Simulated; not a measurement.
Zinc-blende HgSe was calculated with r²SCAN (PAW).

Settings: plane-wave cutoff 560 eV, 10×10×10 k mesh, Fermi–Dirac smearing 0.01 eV, scalar-relativistic PAW data made under PBE.

Pressure at four volumes; x = ln(V/29.546 Å³). One pressure is withheld.

```
V (Å³/atom)        x  P (GPa)
-----------  -------  -------
27.774       -0.0618        ?
28.364       -0.0408     2.27
29.546        0.0000     0.00
31.319        0.0583    -2.52
```

Q: Pass a parabola P(x) through the three rows shown, estimate the bulk modulus and its pressure derivative near zero pressure, and predict the withheld pressure.

A: Slopes between the rows: (0.00 − (2.27))/(0.0000 − (-0.0408)) = -55.64 and (-2.52 − (0.00))/(0.0583 − (0.0000)) = -43.22 GPa. Their difference over the span 0.0991 is c = 12.42/0.0991 = 125.3 GPa, so P(x) = 2.27 + (-55.64)(x − (-0.0408)) + 125.3 (x − (-0.0408))(x − (0.0000)). At the middle row B = −dP/dx = −[-55.64 + 125.3 × 0.0408] = 50.5 GPa, and B′ = dB/dP = 2c/B = 5.0. At x = -0.0618 the parabola gives 3.60 GPa; the run gives 3.62 GPa. The Birch–Murnaghan fit to the energies at all volumes has B0 = 50.1 GPa and B′ = 5.0.

Measured, for comparison: bulk modulus 50 GPa (temperature not stated, not corrected to a static lattice, sources range from 48.5 to 51.6; as tabulated in Toher et al. (2017), arXiv:1611.05714). Computed less measured: bulk modulus +0.2 % (inside the range of the sources held). A static lattice is as a rule a little smaller and stiffer than an uncorrected measurement, which can account for part of this in the bulk modulus.

Spin–orbit coupling is not included; it can shift volumes and moduli of such heavy elements.
